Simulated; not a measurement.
# BS (doublet): correlated methods under varied settings at distance B1–S2 = 2.568 Å

Aim: run BS (doublet) at one geometry under a spread of methods and options, and see what each costs and gives.

Computed with an electronic-structure code, Gaussian basis. Level: the settings change from run to run.

25 further runs of the same task are left out: 2 for a known fault of the program, 14 that didn't finish, 9 set aside as unsound or not needed.

**1. The system**

The geometry derives from a PBE0/def2-TZVP stationary point (not a proven minimum). One bond is set to the value named and the two fragments are kept rigid.

2 atoms, charge 0, spin multiplicity 2.

Atoms are counted from 1 here; the program's logs count them from 0.

No contacts short enough for the rule that draws bonds.

Coordinates:

```
B     0.0000    0.0000    0.0000
S     0.0000    0.0000    2.5680
```

**2. MRCISD+Q(relaxed)(3,6)/6-31G**

Contents of in.yaml:

```yaml
crystal:
  periodic: [false, false, false]
  atoms:
    - {symbol: B, position_ang: [0.000000, 0.000000, 0.000000]}
    - {symbol: S, position_ang: [0.000000, 0.000000, 2.568000]}
basis:
  gaussian: {orbitals: 6-31G}
magnetization: {spin_polarized: false, initial_magnetization: 1}
correlation: {method: fic_mrcisd_q_relaxed, electrons: outside_noble_gas, active_space: {window: {electrons: 3, orbitals: 6}}}
accuracy: high
```

Command:

```
dft run in.yaml --threads 1 --pin off --events-out ev --progress --plain --max-ram 2393MiB
```

What it wrote:

```text
Functional definition: HF
  name "HF"
  cite "Fock, Z. Phys. 61, 126 (1930) doi:10.1007/BF01340294"
  parent pbe
  exchange = exact_x
  correlation = 0
449 factors; integrals over basis functions are off by at most 3.0e-9 eV
mean field evaluation 1: about -11479.0700 eV, gradient 1.9e1 eV
mean field evaluation 2: about -11479.0889 eV, gradient 1.9e1 eV
mean field evaluation 4: about -11482.2942 eV, gradient 4.1e0 eV
mean field evaluation 8: about -11482.4078 eV, gradient 2.2e-1 eV
mean field evaluation 16: about -11482.4146 eV, gradient 1.2e-8 eV
mean field evaluation 32: about -11483.3852 eV, gradient 2.9e-8 eV
mean field evaluation 64: about -11480.2651 eV, gradient 1.2e-2 eV
mean field evaluation 96: about -11483.3852 eV, gradient 9.5e-9 eV
mean field evaluation 128: about -11481.6673 eV, gradient 9.5e0 eV
mean field evaluation 160: about -11483.3714 eV, gradient 7.8e-1 eV
mean field evaluation 192: about -11482.4146 eV, gradient 2.2e-2 eV
mean field evaluation 224: about -11483.3729 eV, gradient 8.7e-1 eV
mean field evaluation 256: about -11483.3852 eV, gradient 6.9e-8 eV
mean field -11483.38517682 eV, -422.0066215302 hartree, gradient 6.9e-8 eV, S^2 0.750000; 15 other end points of the search recorded, 0 dependent functions left out
reference -11483.38517682 eV, -422.0066215302 hartree; 11, 10 occupied and 11, 12 virtual orbitals, 449 factors
state -11484.60403256 eV, -422.0514136523 hartree
contracted CI cycle   1: correlation -0.00000000 eV, -0.0000000000 hartree, residual 7.86e0 eV
contracted CI cycle   2: correlation -1.54108015 eV, -0.0566336511 hartree, residual 1.90e0 eV
contracted CI cycle   3: correlation -1.70904386 eV, -0.0628062036 hartree, residual 1.31e0 eV
contracted CI cycle   4: correlation -1.76644764 eV, -0.0649157534 hartree, residual 6.66e-1 eV
contracted CI cycle   5: correlation -1.77875420 eV, -0.0653680110 hartree, residual 2.75e-1 eV
contracted CI cycle   6: correlation -1.78138256 eV, -0.0654646014 hartree, residual 1.33e-1 eV
contracted CI cycle   7: correlation -1.78210204 eV, -0.0654910419 hartree, residual 7.97e-2 eV
contracted CI cycle   8: correlation -1.78240515 eV, -0.0655021811 hartree, residual 5.02e-2 eV
contracted CI cycle   9: correlation -1.78249188 eV, -0.0655053684 hartree, residual 2.35e-2 eV
contracted CI cycle  10: correlation -1.78251209 eV, -0.0655061110 hartree, residual 1.10e-2 eV
contracted CI cycle  11: correlation -1.78251720 eV, -0.0655062988 hartree, residual 6.01e-3 eV
contracted CI cycle  12: correlation -1.78251843 eV, -0.0655063441 hartree, residual 2.97e-3 eV
contracted CI cycle  13: correlation -1.78251872 eV, -0.0655063547 hartree, residual 1.31e-3 eV
contracted CI cycle  14: correlation -1.78251877 eV, -0.0655063566 hartree, residual 6.03e-4 eV
contracted CI cycle  15: correlation -1.78251878 eV, -0.0655063570 hartree, residual 2.21e-4 eV
contracted CI cycle  16: correlation -1.78251878 eV, -0.0655063570 hartree, residual 1.13e-4 eV
contracted CI cycle  17: correlation -1.78251878 eV, -0.0655063571 hartree, residual 5.94e-5 eV
contracted CI cycle  18: correlation -1.78251878 eV, -0.0655063571 hartree, residual 2.77e-5 eV
contracted CI cycle  19: correlation -1.78251878 eV, -0.0655063571 hartree, residual 1.43e-5 eV
contracted CI cycle  20: correlation -1.78251878 eV, -0.0655063571 hartree, residual 7.99e-6 eV
contracted CI cycle  21: correlation -1.78251878 eV, -0.0655063571 hartree, residual 4.48e-6 eV
contracted CI cycle  22: correlation -1.78251878 eV, -0.0655063571 hartree, residual 2.45e-6 eV
state -11484.60403256 eV, -422.0514136523 hartree; corrected -11486.55364828 eV, -422.1230607086 hartree
state -11484.30704591 eV, -422.0404995945 hartree
contracted CI cycle   1: correlation -0.00000000 eV, -0.0000000000 hartree, residual 7.96e0 eV
contracted CI cycle   2: correlation -1.80016058 eV, -0.0661546812 hartree, residual 2.46e0 eV
contracted CI cycle   3: correlation -2.00639444 eV, -0.0737336355 hartree, residual 1.33e0 eV
contracted CI cycle   4: correlation -2.06072727 eV, -0.0757303303 hartree, residual 6.87e-1 eV
contracted CI cycle   5: correlation -2.07440408 eV, -0.0762329439 hartree, residual 3.44e-1 eV
contracted CI cycle   6: correlation -2.07903396 eV, -0.0764030889 hartree, residual 1.97e-1 eV
contracted CI cycle   7: correlation -2.08051819 eV, -0.0764576333 hartree, residual 1.14e-1 eV
contracted CI cycle   8: correlation -2.08097420 eV, -0.0764743913 hartree, residual 5.49e-2 eV
contracted CI cycle   9: correlation -2.08107249 eV, -0.0764780033 hartree, residual 2.76e-2 eV
contracted CI cycle  10: correlation -2.08109892 eV, -0.0764789748 hartree, residual 1.25e-2 eV
contracted CI cycle  11: correlation -2.08110362 eV, -0.0764791475 hartree, residual 5.36e-3 eV
contracted CI cycle  12: correlation -2.08110434 eV, -0.0764791740 hartree, residual 2.26e-3 eV
contracted CI cycle  13: correlation -2.08110448 eV, -0.0764791789 hartree, residual 1.06e-3 eV
contracted CI cycle  14: correlation -2.08110451 eV, -0.0764791801 hartree, residual 5.22e-4 eV
contracted CI cycle  15: correlation -2.08110452 eV, -0.0764791804 hartree, residual 2.53e-4 eV
contracted CI cycle  16: correlation -2.08110452 eV, -0.0764791805 hartree, residual 1.11e-4 eV
contracted CI cycle  17: correlation -2.08110452 eV, -0.0764791805 hartree, residual 4.82e-5 eV
contracted CI cycle  18: correlation -2.08110452 eV, -0.0764791805 hartree, residual 2.26e-5 eV
contracted CI cycle  19: correlation -2.08110452 eV, -0.0764791805 hartree, residual 1.15e-5 eV
contracted CI cycle  20: correlation -2.08110452 eV, -0.0764791805 hartree, residual 7.00e-6 eV
contracted CI cycle  21: correlation -2.08110452 eV, -0.0764791805 hartree, residual 3.86e-6 eV
contracted CI cycle  22: correlation -2.08110452 eV, -0.0764791805 hartree, residual 1.87e-6 eV
contracted CI cycle  23: correlation -2.08110452 eV, -0.0764791805 hartree, residual 7.98e-7 eV
state -11484.30704591 eV, -422.0404995945 hartree; corrected -11486.60752385 eV, -422.1250405992 hartree
state -11484.30704591 eV, -422.0404995945 hartree; corrected -11486.60752385 eV, -422.1250405992 hartree
WARN: the results are in doubt because another end's mean lies 0.297 eV lower, and its corrected mean 0.054 eV higher
Total energy: -11486.60752385 eV, -422.1250405992 hartree
In doubt: another end's mean lies 0.297 eV lower, and its corrected mean 0.054 eV higher
```

Wall time 4.5 s (1 thread of Arm Neoverse V2, shared host).

From the report: 45 determinants; active occupations 1.87, 0.99, 0.13, 0.01, 0.00, 0.00. The program marks this result as in doubt; its last lines say why.

**3. BCCD(T)/6-31++G****

Contents of in.yaml:

```yaml
crystal:
  periodic: [false, false, false]
  atoms:
    - {symbol: B, position_ang: [0.000000, 0.000000, 0.000000]}
    - {symbol: S, position_ang: [0.000000, 0.000000, 2.568000]}
basis:
  gaussian: {orbitals: "6-31++G**"}
magnetization: {spin_polarized: false, initial_magnetization: 1}
hamiltonian: {xc: {name: PBE0}}
correlation: {method: bccd_t, electrons: outside_noble_gas}
accuracy: high
```

Same command.

What it wrote:

```text
Functional definition: PBE0
  name "PBE0"
  cite "Adamo & Barone, J. Chem. Phys. 110, 6158 (1999) doi:10.1063/1.478522"
  cite "Perdew, Burke & Ernzerhof, Phys. Rev. Lett. 77, 3865 (1996) doi:10.1103/PhysRevLett.77.3865"
  parent pbe
  parameter a = 0.25
  parameter kappa = 0.804
  parameter beta = 0.06672455060314922
  exchange = (1 - a)*pbe_x(kappa = kappa, mu = beta*pi^2/3) + a*exact_x
  correlation = pbe_c(beta = beta)
693 factors; integrals over basis functions are off by at most 3.4e-9 eV
mean field evaluation 1: about -11496.5087 eV, gradient 2.1e1 eV
mean field evaluation 2: about -11496.5150 eV, gradient 2.1e1 eV
mean field evaluation 4: about -11495.7990 eV, gradient 3.3e1 eV
mean field evaluation 8: about -11500.5504 eV, gradient 5.3e-1 eV
mean field evaluation 16: about -11500.5536 eV, gradient 1.7e-4 eV
mean field evaluation 32: about -11499.7769 eV, gradient 1.7e-5 eV
mean field evaluation 64: about -11453.8673 eV, gradient 7.2e1 eV
mean field evaluation 96: about -11500.4751 eV, gradient 1.7e0 eV
mean field -11500.55360310 eV, -422.6375495588 hartree, gradient 4.2e-8 eV, S^2 0.750000; 6 other end points of the search recorded, 0 dependent functions left out
mean field evaluation 128: about -11483.9244 eV, gradient 2.6e-1 eV
mean field evaluation 160: about -11483.8998 eV, gradient 3.7e-1 eV
mean field evaluation 192: about -11483.9273 eV, gradient 4.3e-2 eV
mean field evaluation 224: about -11483.9230 eV, gradient 2.6e-1 eV
mean field evaluation 256: about -11483.9259 eV, gradient 1.9e-2 eV
mean field evaluation 288: about -11483.4115 eV, gradient 1.6e0 eV
mean field evaluation 320: about -11483.1782 eV, gradient 1.6e0 eV
mean field evaluation 352: about -11483.2646 eV, gradient 2.7e-1 eV
mean field evaluation 384: about -11483.9262 eV, gradient 1.5e-4 eV
6 core orbitals not correlated: weight in the atoms' cores, before any rotation towards them, 1.000 or more for the frozen orbitals, at most 0.000 for the correlated occupied ones
reference -11483.32366241 eV, -422.0043609172 hartree; 5, 4 occupied and 31, 32 virtual orbitals, 693 factors
second order -4.64647975 eV of doubles, -0.28213940 eV of singles
cycle   1  -5.03534320 eV  change   -1.2e-1 eV  update   1.6e-1
cycle   2  -5.36034149 eV  change   -3.2e-1 eV  update   9.4e-2
cycle   3  -5.55186494 eV  change   -1.9e-1 eV  update   3.3e-2
cycle   4  -5.57233259 eV  change   -2.0e-2 eV  update   1.2e-2
cycle   5  -5.58063869 eV  change   -8.3e-3 eV  update   8.0e-3
cycle   6  -5.58330292 eV  change   -2.7e-3 eV  update   4.4e-3
cycle   7  -5.58337909 eV  change   -7.6e-5 eV  update   2.3e-3
cycle   8  -5.58319038 eV  change    1.9e-4 eV  update   1.2e-3
cycle   9  -5.58290907 eV  change    2.8e-4 eV  update   7.8e-4
cycle  10  -5.58261955 eV  change    2.9e-4 eV  update   4.5e-4
cycle  11  -5.58244828 eV  change    1.7e-4 eV  update   2.2e-4
cycle  12  -5.58243257 eV  change    1.6e-5 eV  update   1.0e-4
cycle  13  -5.58245889 eV  change   -2.6e-5 eV  update   5.6e-5
cycle  14  -5.58248848 eV  change   -3.0e-5 eV  update   2.5e-5
cycle  15  -5.58247650 eV  change    1.2e-5 eV  update   1.4e-5
cycle  16  -5.58246432 eV  change    1.2e-5 eV  update   7.1e-6
cycle  17  -5.58245814 eV  change    6.2e-6 eV  update   3.7e-6
cycle  18  -5.58245473 eV  change    3.4e-6 eV  update   2.1e-6
cycle  19  -5.58245538 eV  change   -6.5e-7 eV  update   1.2e-6
cycle  20  -5.58245547 eV  change   -8.9e-8 eV  update   7.4e-7
cycle  21  -5.58245576 eV  change   -2.9e-7 eV  update   3.6e-7
cycle  22  -5.58245574 eV  change    2.0e-8 eV  update   2.2e-7
cycle  23  -5.58245573 eV  change    8.7e-9 eV  update   1.7e-7
cycle  24  -5.58245570 eV  change    3.5e-8 eV  update   1.1e-7
cycle  25  -5.58245564 eV  change    5.5e-8 eV  update   7.1e-8
cycle  26  -5.58245510 eV  change    5.4e-7 eV  update   1.6e-7
cycle  27  -5.58245518 eV  change   -8.1e-8 eV  update   8.5e-8
cycle  28  -5.58245514 eV  change    4.4e-8 eV  update   3.8e-8
cycle  29  -5.58245514 eV  change  -2.5e-10 eV  update   2.0e-8
cycle  30  -5.58245515 eV  change   -1.0e-8 eV  update   9.5e-9
cycle  31  -5.58245515 eV  change   -2.5e-9 eV  update   6.1e-9
cycle  32  -5.58245515 eV  change   -1.5e-9 eV  update   3.6e-9
cycle  33  -5.58245515 eV  change   -1.3e-9 eV  update   2.1e-9
cycle  34  -5.58245515 eV  change  -7.3e-10 eV  update   1.2e-9
cycle  35  -5.58245515 eV  change  -3.9e-10 eV  update  7.3e-10
perturbative correction -0.27958447 eV, -0.0102745397 hartree
Total energy: -11489.18570203 eV, -422.2197869000 hartree
```

It took 9.5 s on 1 thread of Arm Neoverse V2, shared host.

From the report: correlation -5.8620 eV; largest double amplitude 0.08.

**4. CCSDT(Q) on ROHF/STO-3G**

Contents of in.yaml:

```yaml
crystal:
  periodic: [false, false, false]
  atoms:
    - {symbol: B, position_ang: [0.000000, 0.000000, 0.000000]}
    - {symbol: S, position_ang: [0.000000, 0.000000, 2.568000]}
basis:
  gaussian: {orbitals: STO-3G}
magnetization: {spin_polarized: false, initial_magnetization: 1}
correlation: {method: ccsdt_q, electrons: valence}
scf: {omitted_lower_state_checks: [cluster_reference]}
```

Same command.

What it wrote:

```text
Functional definition: HF
  name "HF"
  cite "Fock, Z. Phys. 61, 126 (1930) doi:10.1007/BF01340294"
  parent pbe
  exchange = exact_x
  correlation = 0
these checks for a lower state are left out or cut short: cluster_reference
211 factors; integrals over basis functions are off by at most 4.2e-8 eV
mean field evaluation 1: about -11347.9879 eV, gradient 1.5e1 eV
mean field evaluation 2: about -11348.0009 eV, gradient 1.5e1 eV
mean field evaluation 4: about -11350.2224 eV, gradient 2.0e1 eV
mean field evaluation 8: about -11353.1746 eV, gradient 5.4e-1 eV
mean field evaluation 16: about -11353.1772 eV, gradient 1.1e-6 eV
mean field evaluation 32: about -11350.9469 eV, gradient 1.1e-6 eV
mean field evaluation 64: about -11352.4314 eV, gradient 4.2e-4 eV
mean field evaluation 96: about -11352.1966 eV, gradient 3.7e-1 eV
mean field evaluation 128: about -11353.1831 eV, gradient 1.3e-3 eV
mean field evaluation 160: about -11352.1983 eV, gradient 5.3e0 eV
mean field -11354.29114089 eV, -417.2625032129 hartree, gradient 2.1e-6 eV, S^2 0.750000; 12 other end points of the search recorded, 0 dependent functions left out
6 core orbitals not correlated: weight in the atoms' cores, before any rotation towards them, 1.000 or more for the frozen orbitals, at most 0.000 for the correlated occupied ones
reference -11354.29114089 eV, -417.2625032129 hartree; 5, 4 occupied and 3, 4 virtual orbitals, 211 factors
second order -1.53579586 eV of doubles, -0.00933662 eV of singles
cycle   1  -2.07036773 eV  change   -5.9e-1 eV  update   1.3e-1
cycle   2  -2.48802322 eV  change   -4.2e-1 eV  update   7.5e-2
cycle   3  -2.80899708 eV  change   -3.2e-1 eV  update   6.1e-2
cycle   4  -2.84070381 eV  change   -3.2e-2 eV  update   2.7e-2
cycle   5  -2.87243171 eV  change   -3.2e-2 eV  update   2.1e-2
cycle   6  -2.92048052 eV  change   -4.8e-2 eV  update   1.6e-2
cycle   7  -2.91045579 eV  change    1.0e-2 eV  update   1.4e-2
cycle   8  -2.90591668 eV  change    4.5e-3 eV  update   2.4e-2
cycle   9  -2.91245035 eV  change   -6.5e-3 eV  update   1.3e-2
cycle  10  -2.94098405 eV  change   -2.9e-2 eV  update   4.5e-3
cycle  11  -2.93907773 eV  change    1.9e-3 eV  update   3.0e-3
cycle  12  -2.93926823 eV  change   -1.9e-4 eV  update   1.3e-3
cycle  13  -2.93952400 eV  change   -2.6e-4 eV  update   1.7e-3
cycle  14  -2.93879119 eV  change    7.3e-4 eV  update   1.3e-3
cycle  15  -2.93874597 eV  change    4.5e-5 eV  update   5.2e-4
cycle  16  -2.93891275 eV  change   -1.7e-4 eV  update   9.1e-4
cycle  17  -2.93894347 eV  change   -3.1e-5 eV  update   6.8e-4
cycle  18  -2.93873994 eV  change    2.0e-4 eV  update   3.6e-4
cycle  19  -2.93861940 eV  change    1.2e-4 eV  update   2.1e-4
cycle  20  -2.93861887 eV  change    5.3e-7 eV  update   1.2e-4
cycle  21  -2.93857144 eV  change    4.7e-5 eV  update   1.2e-4
cycle  22  -2.93859983 eV  change   -2.8e-5 eV  update   7.8e-5
cycle  23  -2.93867630 eV  change   -7.6e-5 eV  update   5.0e-5
cycle  24  -2.93870293 eV  change   -2.7e-5 eV  update   2.0e-5
cycle  25  -2.93870253 eV  change    4.0e-7 eV  update   2.1e-5
cycle  26  -2.93869800 eV  change    4.5e-6 eV  update   1.5e-5
cycle  27  -2.93869420 eV  change    3.8e-6 eV  update   1.3e-5
cycle  28  -2.93869216 eV  change    2.0e-6 eV  update   7.8e-6
cycle  29  -2.93869729 eV  change   -5.1e-6 eV  update   5.4e-6
cycle  30  -2.93870361 eV  change   -6.3e-6 eV  update   7.0e-6
cycle  31  -2.93870446 eV  change   -8.5e-7 eV  update   2.0e-6
cycle  32  -2.93870497 eV  change   -5.1e-7 eV  update   1.2e-6
cycle  33  -2.93870453 eV  change    4.5e-7 eV  update   1.2e-6
cycle  34  -2.93870197 eV  change    2.6e-6 eV  update   7.0e-7
cycle  35  -2.93870225 eV  change   -2.8e-7 eV  update   5.6e-7
perturbative correction -0.02206736 eV, -0.0008109606 hartree
WARN: these amplitudes may be one of several solutions (largest doubles amplitude 0.29, level shift 0.61 eV)
Total energy: -11357.25191051 eV, -417.3713094894 hartree
Checks for a lower state left out: cluster_reference
```

Wall time 2.1 s (1 thread of Arm Neoverse V2, shared host).

From the report: correlation -2.9608 eV; T1 0.063; largest double amplitude 0.29. The report flags that the cluster equations may have other roots.

**5. CASSCF(1,2)/6-31G**

Contents of in.yaml:

```yaml
crystal:
  periodic: [false, false, false]
  atoms:
    - {symbol: B, position_ang: [0.000000, 0.000000, 0.000000]}
    - {symbol: S, position_ang: [0.000000, 0.000000, 2.568000]}
basis:
  gaussian: {orbitals: 6-31G}
magnetization: {spin_polarized: false, initial_magnetization: 1}
correlation: {active_space: {window: {electrons: 1, orbitals: 2}}}
```

Same command.

What it wrote:

```text
Functional definition: HF
  name "HF"
  cite "Fock, Z. Phys. 61, 126 (1930) doi:10.1007/BF01340294"
  parent pbe
  exchange = exact_x
  correlation = 0
266 factors; integrals over basis functions are off by at most 1.6e-4 eV
mean field evaluation 1: about -11479.0720 eV, gradient 1.9e1 eV
mean field evaluation 2: about -11479.0863 eV, gradient 1.9e1 eV
mean field evaluation 4: about -11482.2947 eV, gradient 4.1e0 eV
mean field evaluation 8: about -11482.4077 eV, gradient 2.2e-1 eV
mean field evaluation 16: about -11482.4146 eV, gradient 2.9e-6 eV
mean field evaluation 32: about -11479.0720 eV, gradient 1.9e1 eV
mean field evaluation 64: about -11479.0926 eV, gradient 1.4e0 eV
mean field evaluation 96: about -11483.3084 eV, gradient 2.9e0 eV
mean field evaluation 128: about -11480.3722 eV, gradient 1.0e0 eV
mean field evaluation 160: about -11483.3832 eV, gradient 3.0e-1 eV
mean field evaluation 192: about -11480.2611 eV, gradient 5.6e-1 eV
mean field evaluation 224: about -11482.4146 eV, gradient 1.4e-4 eV
mean field -11483.38513631 eV, -422.0066200415 hartree, gradient 2.1e-6 eV, S^2 0.750000; 15 other end points of the search recorded, 0 dependent functions left out
reference -11483.38513631 eV, -422.0066200415 hartree; 11, 10 occupied and 11, 12 virtual orbitals, 266 factors
state -11483.38513631 eV, -422.0066200415 hartree
Total energy: -11483.38513631 eV, -422.0066200415 hartree
```

Run time: 0.99 s. Hardware: 1 thread of Arm Neoverse V2, shared host.

From the report: 2 determinants; active occupations 1.00, 0.00. With so small a space the active step adds no correlation: the energy is the mean field's.

(Continued in part 2 of 2.)
